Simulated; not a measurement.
**CH₂Al (quartet): PBE, r2SCAN, PBE0, B3LYP, wB97M-V over vertical spin and charge gaps, 6-31G**

Aim: run CH₂Al (quartet) with these functionals over vertical spin and charge gaps, and hold them against the top wave-function level at the same points.

Computed with an electronic-structure code, Gaussian basis. Level: 6-31G, all electrons in the functionals.

To be run: PBE, r2SCAN, PBE0, B3LYP, wB97M-V, at charge 0, quartet; charge 0, doublet; charge 0, sextet; charge 1, triplet; charge 1, quintet.

15 further runs of the same task are left out: 4 for a known fault of the program, 5 that didn't finish, 6 set aside as unsound or not needed.

## 1. What is computed

The geometry is a PBE0/def2-TZVP stationary point (not a proven minimum).

4 atoms, charge 0, spin multiplicity 4.

Atoms are counted from 1 here; the program's logs count them from 0.

Bond lengths: Al1–C2 1.948 Å, C2–H3 1.088 Å, C2–H4 1.088 Å. Angles: Al1–C2–H3 122.6°, Al1–C2–H4 122.6°, H3–C2–H4 114.8°.

Coordinates:

```xyz
4
CH2Al
Al    0.0000    0.0000    0.6950
C     0.0000    0.0000   -1.2528
H     0.0000    0.9163   -1.8387
H     0.0000   -0.9163   -1.8387
```

No dispersion term is added; wB97M-V holds VV10 nonlocal correlation. B3LYP takes the VWN-RPA correlation.

The geometry shown and the zero of energy belong to the point charge 0, quartet. The yardstick, FCI, and other wave-function levels (R restricted, U unrestricted, valence and pair active spaces) come from earlier runs.

## 2. PBE, charge 0, quartet

Contents of in.yaml:

```yaml
crystal:
  periodic: [false, false, false]
  atoms:
    - {symbol: Al, position_ang: [0.000000, 0.000000, 0.695038]}
    - {symbol: C, position_ang: [0.000000, 0.000000, -1.252764]}
    - {symbol: H, position_ang: [0.000000, 0.916303, -1.838714]}
    - {symbol: H, position_ang: [0.000000, -0.916304, -1.838714]}
basis:
  gaussian: {orbitals: 6-31G}
magnetization: {spin_polarized: true, initial_magnetization: 3}
hamiltonian: {xc: {name: PBE}}
output: {orbitals: {seedname: orbitals}}
```

Launch:

```sh
> dft run in.yaml --threads 1 --pin off --events-out ev --progress --plain --max-ram 2393MiB
```

What it wrote (excerpt; [...] marks lines left out):

```text
Functional definition: PBE
  name "PBE"
  cite "Perdew, Burke & Ernzerhof, Phys. Rev. Lett. 77, 3865 (1996) doi:10.1103/PhysRevLett.77.3865"
  parent pbe
[...]
329 factors; integrals over basis functions are off by at most 2.7e-4 eV
[...]
mean field -7655.82820897 eV, -281.3464973729 hartree, gradient 8.9e-6 eV, S^2 3.752049; 4 other end points of the search recorded, 0 dependent functions left out
reference -7655.82824369 eV, -281.3464986490 hartree; 12, 9 occupied and 14, 17 virtual orbitals, 329 factors
Total energy: -7655.82824369 eV, -281.3464986490 hartree
```

Run time: 1.2 s. Hardware: 1 thread of Arm Neoverse V2, shared host.

From the report: ⟨S²⟩ of the determinant 3.752 (pure quartet: 3.75).

## 3. PBE, charge 0, doublet

in.yaml: that of step 2 with these lines changed.

```diff
@@ -9,3 +9,3 @@
   gaussian: {orbitals: 6-31G}
-magnetization: {spin_polarized: true, initial_magnetization: 3}
+magnetization: {spin_polarized: true, initial_magnetization: 1}
 hamiltonian: {xc: {name: PBE}}
```

Launched as before.

What it wrote (excerpt; [...] marks lines left out):

```text
Functional definition: PBE
  name "PBE"
  cite "Perdew, Burke & Ernzerhof, Phys. Rev. Lett. 77, 3865 (1996) doi:10.1103/PhysRevLett.77.3865"
  parent pbe
[...]
329 factors; integrals over basis functions are off by at most 2.7e-4 eV
[...]
mean field -7657.65573844 eV, -281.4136578422 hartree, gradient 3.3e-6 eV, S^2 0.752660; 5 other end points of the search recorded, 0 dependent functions left out
reference -7657.65576718 eV, -281.4136588982 hartree; 11, 10 occupied and 15, 16 virtual orbitals, 329 factors
Total energy: -7657.65576718 eV, -281.4136588982 hartree
```

It took 1.5 s on 1 thread of Arm Neoverse V2, shared host.

From the report: ⟨S²⟩ of the determinant 0.753 (pure doublet: 0.75).

From charge 0, quartet: -176.3 kJ/mol.

## 4. PBE, charge 0, sextet

in.yaml: that of step 3 with these lines changed.

```diff
@@ -9,3 +9,3 @@
   gaussian: {orbitals: 6-31G}
-magnetization: {spin_polarized: true, initial_magnetization: 1}
+magnetization: {spin_polarized: true, initial_magnetization: 5}
 hamiltonian: {xc: {name: PBE}}
```

Launched as before.

What it wrote (excerpt; [...] marks lines left out):

```text
Functional definition: PBE
  name "PBE"
  cite "Perdew, Burke & Ernzerhof, Phys. Rev. Lett. 77, 3865 (1996) doi:10.1103/PhysRevLett.77.3865"
  parent pbe
[...]
329 factors; integrals over basis functions are off by at most 2.7e-4 eV
[...]
mean field -7649.18560877 eV, -281.1023863179 hartree, gradient 2.1e-5 eV, S^2 8.752842; 0 other end points of the search recorded, 0 dependent functions left out
reference -7649.18564407 eV, -281.1023876154 hartree; 13, 8 occupied and 13, 18 virtual orbitals, 329 factors
Total energy: -7649.18564407 eV, -281.1023876154 hartree
```

Run time: 0.54 s. Hardware: 1 thread of Arm Neoverse V2, shared host.

From the report: ⟨S²⟩ of the determinant 8.753 (pure sextet: 8.75).

From charge 0, quartet: +640.9 kJ/mol.

## 5. PBE, charge 1, triplet

in.yaml: that of step 4 with these lines changed.

```diff
@@ -9,3 +9,4 @@
   gaussian: {orbitals: 6-31G}
-magnetization: {spin_polarized: true, initial_magnetization: 5}
+total_charge: 1
+magnetization: {spin_polarized: true, initial_magnetization: 2}
 hamiltonian: {xc: {name: PBE}}
```

The command is unchanged.

What it wrote (excerpt; [...] marks lines left out):

```text
Functional definition: PBE
  name "PBE"
  cite "Perdew, Burke & Ernzerhof, Phys. Rev. Lett. 77, 3865 (1996) doi:10.1103/PhysRevLett.77.3865"
  parent pbe
[...]
329 factors; integrals over basis functions are off by at most 2.7e-4 eV
[...]
mean field -7649.93819543 eV, -281.1300433677 hartree, gradient 2.6e-5 eV, S^2 2.004404; 0 other end points of the search recorded, 0 dependent functions left out
reference -7649.93823046 eV, -281.1300446552 hartree; 11, 9 occupied and 15, 17 virtual orbitals, 329 factors
Total energy: -7649.93823046 eV, -281.1300446552 hartree
```

Wall time 0.57 s (1 thread of Arm Neoverse V2, shared host).

From the report: ⟨S²⟩ of the determinant 2.004 (pure triplet: 2.00).

From charge 0, quartet: +568.3 kJ/mol.

## 6. PBE, charge 1, quintet

in.yaml: that of step 5 with these lines changed.

```diff
@@ -10,3 +10,3 @@
 total_charge: 1
-magnetization: {spin_polarized: true, initial_magnetization: 2}
+magnetization: {spin_polarized: true, initial_magnetization: 4}
 hamiltonian: {xc: {name: PBE}}
```

Same command.

What it wrote (excerpt; [...] marks lines left out):

```text
Functional definition: PBE
  name "PBE"
  cite "Perdew, Burke & Ernzerhof, Phys. Rev. Lett. 77, 3865 (1996) doi:10.1103/PhysRevLett.77.3865"
  parent pbe
[...]
329 factors; integrals over basis functions are off by at most 2.7e-4 eV
[...]
mean field -7643.50577309 eV, -280.8936562068 hartree, gradient 1.4e-5 eV, S^2 6.002158; 4 other end points of the search recorded, 0 dependent functions left out
reference -7643.50581224 eV, -280.8936576455 hartree; 12, 8 occupied and 14, 18 virtual orbitals, 329 factors
Total energy: -7643.50581224 eV, -280.8936576455 hartree
```

Run time: 1.2 s. Hardware: 1 thread of Arm Neoverse V2, shared host.

From the report: ⟨S²⟩ of the determinant 6.002 (pure quintet: 6.00).

From charge 0, quartet: +1188.9 kJ/mol.

## 7. r2SCAN, charge 0, quartet

in.yaml: that of step 6 with these lines changed.

```diff
@@ -9,5 +9,4 @@
   gaussian: {orbitals: 6-31G}
-total_charge: 1
-magnetization: {spin_polarized: true, initial_magnetization: 4}
-hamiltonian: {xc: {name: PBE}}
-output: {orbitals: {seedname: orbitals}}
+magnetization: {spin_polarized: true, initial_magnetization: 3}
+hamiltonian: {xc: {name: r2SCAN}}
+output: {forces: true}
```

Same command.

What it wrote:

```text
Functional definition: r2SCAN
  name "r2SCAN"
  cite "Furness, Kaplan, Ning, Perdew & Sun, J. Phys. Chem. Lett. 11, 8208 (2020) doi:10.1021/acs.jpclett.0c02405"
  cite "Furness, Kaplan, Ning, Perdew & Sun, J. Phys. Chem. Lett. 11, 9248 (2020) doi:10.1021/acs.jpclett.0c03077"
  parent r2scan
  parameter k0 = 0.174
  parameter k1 = 0.065
  parameter a1 = 4.9479
  exchange = r2scan_x(k0 = k0, k1 = k1, a1 = a1)
  correlation = r2scan_c
329 factors; integrals over basis functions are off by at most 2.7e-4 eV
mean field evaluation 1: about -7656.5127 eV, gradient 2.4e1 eV
mean field evaluation 2: about -7644.8284 eV, gradient 4.2e1 eV
mean field evaluation 4: about -7659.7949 eV, gradient 8.2e-1 eV
mean field evaluation 8: about -7659.7953 eV, gradient 1.3e-2 eV
mean field evaluation 16: about -7659.1436 eV, gradient 2.5e0 eV
mean field evaluation 32: about -7659.7431 eV, gradient 6.6e-1 eV
mean field -7659.79533705 eV, -281.4922866410 hartree, gradient 9.1e-6 eV, S^2 3.754452; 5 other end points of the search recorded, 0 dependent functions left out
the calculation of the forces begins
reference -7659.79535126 eV, -281.4922871629 hartree; 12, 9 occupied and 14, 17 virtual orbitals, 329 factors
Total energy: -7659.79535126 eV, -281.4922871629 hartree
Atom 0 at     0.000000     0.000000     0.695038 Å, force     0.000000     0.000000     0.476699 eV/Å
Atom 1 at     0.000000     0.000000    -1.252764 Å, force    -0.000000     0.000000    -0.334220 eV/Å
Atom 2 at     0.000000     0.916303    -1.838714 Å, force    -0.000000     0.120495    -0.071240 eV/Å
Atom 3 at     0.000000    -0.916304    -1.838714 Å, force     0.000000    -0.120495    -0.071240 eV/Å
Dipole moment:    -0.000000    -0.000000    -0.112663 e Å
```

It took 2.7 s on 1 thread of Arm Neoverse V2, shared host.

From the report: ⟨S²⟩ of the determinant 3.754 (pure quartet: 3.75).

## 8. r2SCAN, charge 0, doublet

in.yaml: that of step 7 with these lines changed.

```diff
@@ -9,3 +9,3 @@
   gaussian: {orbitals: 6-31G}
-magnetization: {spin_polarized: true, initial_magnetization: 3}
+magnetization: {spin_polarized: true, initial_magnetization: 1}
 hamiltonian: {xc: {name: r2SCAN}}
```

The command is unchanged.

What it wrote:

```text
Functional definition: r2SCAN
  name "r2SCAN"
  cite "Furness, Kaplan, Ning, Perdew & Sun, J. Phys. Chem. Lett. 11, 8208 (2020) doi:10.1021/acs.jpclett.0c02405"
  cite "Furness, Kaplan, Ning, Perdew & Sun, J. Phys. Chem. Lett. 11, 9248 (2020) doi:10.1021/acs.jpclett.0c03077"
  parent r2scan
  parameter k0 = 0.174
  parameter k1 = 0.065
  parameter a1 = 4.9479
  exchange = r2scan_x(k0 = k0, k1 = k1, a1 = a1)
  correlation = r2scan_c
329 factors; integrals over basis functions are off by at most 2.7e-4 eV
mean field evaluation 1: about -7648.3017 eV, gradient 4.4e1 eV
mean field evaluation 2: about -7554.6624 eV, gradient 8.4e1 eV
mean field evaluation 4: about -7657.9937 eV, gradient 1.7e1 eV
mean field evaluation 8: about -7661.4403 eV, gradient 2.4e-1 eV
mean field evaluation 16: about -7661.4414 eV, gradient 1.5e-5 eV
mean field evaluation 32: about -7660.6927 eV, gradient 1.6e-1 eV
mean field -7661.44138490 eV, -281.5527777835 hartree, gradient 1.5e-5 eV, S^2 0.754612; 5 other end points of the search recorded, 0 dependent functions left out
the calculation of the forces begins
reference -7661.44139688 eV, -281.5527782237 hartree; 11, 10 occupied and 15, 16 virtual orbitals, 329 factors
Total energy: -7661.44139688 eV, -281.5527782237 hartree
Atom 0 at     0.000000     0.000000     0.695038 Å, force     0.000000    -0.000000     0.795910 eV/Å
Atom 1 at     0.000000     0.000000    -1.252764 Å, force    -0.000000     0.000000     0.011117 eV/Å
Atom 2 at     0.000000     0.916303    -1.838714 Å, force     0.000000     0.136180    -0.403514 eV/Å
Atom 3 at     0.000000    -0.916304    -1.838714 Å, force     0.000000    -0.136180    -0.403514 eV/Å
Dipole moment:    -0.000000    -0.000000    -0.355497 e Å
```

It took 3.9 s on 1 thread of Arm Neoverse V2, shared host.

From the report: ⟨S²⟩ of the determinant 0.755 (pure doublet: 0.75).

From charge 0, quartet: -158.8 kJ/mol.

## 9. r2SCAN, charge 0, sextet

in.yaml: that of step 8 with these lines changed.

```diff
@@ -9,3 +9,3 @@
   gaussian: {orbitals: 6-31G}
-magnetization: {spin_polarized: true, initial_magnetization: 1}
+magnetization: {spin_polarized: true, initial_magnetization: 5}
 hamiltonian: {xc: {name: r2SCAN}}
```

Launched as before.

What it wrote:

```text
Functional definition: r2SCAN
  name "r2SCAN"
  cite "Furness, Kaplan, Ning, Perdew & Sun, J. Phys. Chem. Lett. 11, 8208 (2020) doi:10.1021/acs.jpclett.0c02405"
  cite "Furness, Kaplan, Ning, Perdew & Sun, J. Phys. Chem. Lett. 11, 9248 (2020) doi:10.1021/acs.jpclett.0c03077"
  parent r2scan
  parameter k0 = 0.174
  parameter k1 = 0.065
  parameter a1 = 4.9479
  exchange = r2scan_x(k0 = k0, k1 = k1, a1 = a1)
  correlation = r2scan_c
329 factors; integrals over basis functions are off by at most 2.7e-4 eV
mean field evaluation 1: about -7652.7543 eV, gradient 1.1e1 eV
mean field evaluation 2: about -7652.8725 eV, gradient 1.0e1 eV
mean field evaluation 4: about -7653.4883 eV, gradient 1.0e-1 eV
mean field evaluation 8: about -7653.4836 eV, gradient 4.2e-3 eV
mean field -7653.48364140 eV, -281.2603361038 hartree, gradient 3.8e-5 eV, S^2 8.755499; 0 other end points of the search recorded, 0 dependent functions left out
the calculation of the forces begins
reference -7653.48365451 eV, -281.2603365856 hartree; 13, 8 occupied and 13, 18 virtual orbitals, 329 factors
Total energy: -7653.48365451 eV, -281.2603365856 hartree
Atom 0 at     0.000000     0.000000     0.695038 Å, force     0.000000     0.000000     5.151437 eV/Å
Atom 1 at     0.000000     0.000000    -1.252764 Å, force     0.000000     0.000000    -7.034715 eV/Å
Atom 2 at     0.000000     0.916303    -1.838714 Å, force    -0.000000     1.028835     0.941639 eV/Å
Atom 3 at     0.000000    -0.916304    -1.838714 Å, force    -0.000000    -1.028835     0.941639 eV/Å
Dipole moment:    -0.000000    -0.000000    -0.920670 e Å
```

It took 1.6 s on 1 thread of Arm Neoverse V2, shared host.

From the report: ⟨S²⟩ of the determinant 8.755 (pure sextet: 8.75).

From charge 0, quartet: +609.0 kJ/mol.

## 10. r2SCAN, charge 1, triplet

in.yaml: that of step 9 with these lines changed.

```diff
@@ -9,3 +9,4 @@
   gaussian: {orbitals: 6-31G}
-magnetization: {spin_polarized: true, initial_magnetization: 5}
+total_charge: 1
+magnetization: {spin_polarized: true, initial_magnetization: 2}
 hamiltonian: {xc: {name: r2SCAN}}
```

The command is unchanged.

What it wrote:

```text
Functional definition: r2SCAN
  name "r2SCAN"
  cite "Furness, Kaplan, Ning, Perdew & Sun, J. Phys. Chem. Lett. 11, 8208 (2020) doi:10.1021/acs.jpclett.0c02405"
  cite "Furness, Kaplan, Ning, Perdew & Sun, J. Phys. Chem. Lett. 11, 9248 (2020) doi:10.1021/acs.jpclett.0c03077"
  parent r2scan
  parameter k0 = 0.174
  parameter k1 = 0.065
  parameter a1 = 4.9479
  exchange = r2scan_x(k0 = k0, k1 = k1, a1 = a1)
  correlation = r2scan_c
329 factors; integrals over basis functions are off by at most 2.7e-4 eV
mean field evaluation 1: about -7642.2914 eV, gradient 4.3e1 eV
mean field evaluation 2: about -7598.2404 eV, gradient 7.2e1 eV
mean field evaluation 4: about -7653.6812 eV, gradient 3.5e0 eV
mean field evaluation 8: about -7653.8183 eV, gradient 4.3e-2 eV
mean field evaluation 16: about -7653.8183 eV, gradient 2.9e-6 eV
mean field -7653.81830482 eV, -281.2726347578 hartree, gradient 2.9e-6 eV, S^2 2.009585; 0 other end points of the search recorded, 0 dependent functions left out
the calculation of the forces begins
reference -7653.81831830 eV, -281.2726352531 hartree; 11, 9 occupied and 15, 17 virtual orbitals, 329 factors
Total energy: -7653.81831830 eV, -281.2726352531 hartree
Atom 0 at     0.000000     0.000000     0.695038 Å, force     0.000000     0.000000    -0.000971 eV/Å
Atom 1 at     0.000000     0.000000    -1.252764 Å, force     0.000000     0.000000    -0.119229 eV/Å
Atom 2 at     0.000000     0.916303    -1.838714 Å, force    -0.000000     0.239618     0.060100 eV/Å
Atom 3 at     0.000000    -0.916304    -1.838714 Å, force    -0.000000    -0.239618     0.060100 eV/Å
Dipole moment:    -0.000000    -0.000000     0.403753 e Å
```

It took 1.6 s on 1 thread of Arm Neoverse V2, shared host.

From the report: ⟨S²⟩ of the determinant 2.010 (pure triplet: 2.00).

From charge 0, quartet: +576.7 kJ/mol.

## 11. r2SCAN, charge 1, quintet

in.yaml: that of step 10 with these lines changed.

```diff
@@ -10,3 +10,3 @@
 total_charge: 1
-magnetization: {spin_polarized: true, initial_magnetization: 2}
+magnetization: {spin_polarized: true, initial_magnetization: 4}
 hamiltonian: {xc: {name: r2SCAN}}
```

The command is unchanged.

What it wrote:

```text
Functional definition: r2SCAN
  name "r2SCAN"
  cite "Furness, Kaplan, Ning, Perdew & Sun, J. Phys. Chem. Lett. 11, 8208 (2020) doi:10.1021/acs.jpclett.0c02405"
  cite "Furness, Kaplan, Ning, Perdew & Sun, J. Phys. Chem. Lett. 11, 9248 (2020) doi:10.1021/acs.jpclett.0c03077"
  parent r2scan
  parameter k0 = 0.174
  parameter k1 = 0.065
  parameter a1 = 4.9479
  exchange = r2scan_x(k0 = k0, k1 = k1, a1 = a1)
  correlation = r2scan_c
329 factors; integrals over basis functions are off by at most 2.7e-4 eV
mean field evaluation 1: about -7643.4141 eV, gradient 2.6e1 eV
mean field evaluation 2: about -7640.0053 eV, gradient 3.2e1 eV
mean field evaluation 4: about -7647.7019 eV, gradient 4.5e-1 eV
mean field evaluation 8: about -7647.6812 eV, gradient 4.9e-3 eV
mean field evaluation 16: about -7647.1304 eV, gradient 1.5e0 eV
mean field evaluation 32: about -7647.3954 eV, gradient 1.3e0 eV
mean field -7647.68120483 eV, -281.0471004928 hartree, gradient 1.6e-5 eV, S^2 6.004360; 4 other end points of the search recorded, 0 dependent functions left out
the calculation of the forces begins
reference -7647.68121929 eV, -281.0471010244 hartree; 12, 8 occupied and 14, 18 virtual orbitals, 329 factors
Total energy: -7647.68121929 eV, -281.0471010244 hartree
Atom 0 at     0.000000     0.000000     0.695038 Å, force    -0.000000     0.000000     3.849143 eV/Å
Atom 1 at     0.000000     0.000000    -1.252764 Å, force     0.000000     0.000000    -5.608489 eV/Å
Atom 2 at     0.000000     0.916303    -1.838714 Å, force    -0.000000     1.409719     0.879673 eV/Å
Atom 3 at     0.000000    -0.916304    -1.838714 Å, force    -0.000000    -1.409719     0.879673 eV/Å
Dipole moment:    -0.000000    -0.000000    -0.315703 e Å
```

Wall time 3.2 s (1 thread of Arm Neoverse V2, shared host).

From the report: ⟨S²⟩ of the determinant 6.004 (pure quintet: 6.00).

From charge 0, quartet: +1168.8 kJ/mol.

## 12. PBE0, charge 0, quartet

in.yaml: that of step 11 with these lines changed.

```diff
@@ -9,5 +9,4 @@
   gaussian: {orbitals: 6-31G}
-total_charge: 1
-magnetization: {spin_polarized: true, initial_magnetization: 4}
-hamiltonian: {xc: {name: r2SCAN}}
-output: {forces: true}
+magnetization: {spin_polarized: true, initial_magnetization: 3}
+hamiltonian: {xc: {name: PBE0}}
+output: {forces: true, orbitals: {seedname: orbitals}}
```

Same command.

What it wrote:

```text
Functional definition: PBE0
  name "PBE0"
  cite "Adamo & Barone, J. Chem. Phys. 110, 6158 (1999) doi:10.1063/1.478522"
  cite "Perdew, Burke & Ernzerhof, Phys. Rev. Lett. 77, 3865 (1996) doi:10.1103/PhysRevLett.77.3865"
  parent pbe
  parameter a = 0.25
  parameter kappa = 0.804
  parameter beta = 0.06672455060314922
  exchange = (1 - a)*pbe_x(kappa = kappa, mu = beta*pi^2/3) + a*exact_x
  correlation = pbe_c(beta = beta)
329 factors; integrals over basis functions are off by at most 2.7e-4 eV
mean field evaluation 1: about -7654.2892 eV, gradient 2.0e1 eV
mean field evaluation 2: about -7650.9850 eV, gradient 2.8e1 eV
mean field evaluation 4: about -7656.6131 eV, gradient 3.0e-1 eV
mean field evaluation 8: about -7656.6774 eV, gradient 2.1e-2 eV
mean field evaluation 16: about -7656.6774 eV, gradient 3.9e-5 eV
mean field -7656.67737288 eV, -281.3777035711 hartree, gradient 2.0e-5 eV, S^2 3.753402; 1 other end points of the search recorded, 0 dependent functions left out
the calculation of the forces begins
reference -7656.67739904 eV, -281.3777045324 hartree; 12, 9 occupied and 14, 17 virtual orbitals, 329 factors
Total energy: -7656.67739904 eV, -281.3777045324 hartree
Atom 0 at     0.000000     0.000000     0.695038 Å, force     0.000000    -0.000000     0.432660 eV/Å
Atom 1 at     0.000000     0.000000    -1.252764 Å, force    -0.000000     0.000000    -0.416959 eV/Å
Atom 2 at     0.000000     0.916303    -1.838714 Å, force     0.000000     0.107882    -0.007850 eV/Å
Atom 3 at     0.000000    -0.916304    -1.838714 Å, force     0.000000    -0.107882    -0.007850 eV/Å
Dipole moment:    -0.000000    -0.000000    -0.117181 e Å
```

Run time: 1.1 s. Hardware: 1 thread of Arm Neoverse V2, shared host.

From the report: ⟨S²⟩ of the determinant 3.753 (pure quartet: 3.75).

## 13. PBE0, charge 0, doublet

in.yaml: that of step 12 with these lines changed.

```diff
@@ -9,3 +9,3 @@
   gaussian: {orbitals: 6-31G}
-magnetization: {spin_polarized: true, initial_magnetization: 3}
+magnetization: {spin_polarized: true, initial_magnetization: 1}
 hamiltonian: {xc: {name: PBE0}}
```

Same command.

What it wrote:

```text
Functional definition: PBE0
  name "PBE0"
  cite "Adamo & Barone, J. Chem. Phys. 110, 6158 (1999) doi:10.1063/1.478522"
  cite "Perdew, Burke & Ernzerhof, Phys. Rev. Lett. 77, 3865 (1996) doi:10.1103/PhysRevLett.77.3865"
  parent pbe
  parameter a = 0.25
  parameter kappa = 0.804
  parameter beta = 0.06672455060314922
  exchange = (1 - a)*pbe_x(kappa = kappa, mu = beta*pi^2/3) + a*exact_x
  correlation = pbe_c(beta = beta)
329 factors; integrals over basis functions are off by at most 2.7e-4 eV
mean field evaluation 1: about -7647.4351 eV, gradient 3.9e1 eV
mean field evaluation 2: about -7593.3440 eV, gradient 7.9e1 eV
mean field evaluation 4: about -7657.2217 eV, gradient 6.2e0 eV
mean field evaluation 8: about -7657.5985 eV, gradient 3.8e-1 eV
mean field evaluation 16: about -7657.6012 eV, gradient 2.4e-3 eV
mean field evaluation 32: about -7658.4814 eV, gradient 3.8e-2 eV
mean field evaluation 64: about -7658.4815 eV, gradient 1.6e-5 eV
mean field -7658.48152176 eV, -281.4440048194 hartree, gradient 1.6e-5 eV, S^2 0.753340; 4 other end points of the search recorded, 0 dependent functions left out
the calculation of the forces begins
reference -7658.48154298 eV, -281.4440055992 hartree; 11, 10 occupied and 15, 16 virtual orbitals, 329 factors
Total energy: -7658.48154298 eV, -281.4440055992 hartree
Atom 0 at     0.000000     0.000000     0.695038 Å, force     0.000000    -0.000000     0.788787 eV/Å
Atom 1 at     0.000000     0.000000    -1.252764 Å, force    -0.000000     0.000000    -0.058279 eV/Å
Atom 2 at     0.000000     0.916303    -1.838714 Å, force     0.000000     0.115578    -0.365254 eV/Å
Atom 3 at     0.000000    -0.916304    -1.838714 Å, force     0.000000    -0.115578    -0.365254 eV/Å
Dipole moment:    -0.000000    -0.000000    -0.327810 e Å
```

Wall time 2.4 s (1 thread of Arm Neoverse V2, shared host).

From the report: ⟨S²⟩ of the determinant 0.753 (pure doublet: 0.75).

From charge 0, quartet: -174.1 kJ/mol.

[end of part 1 of 3]
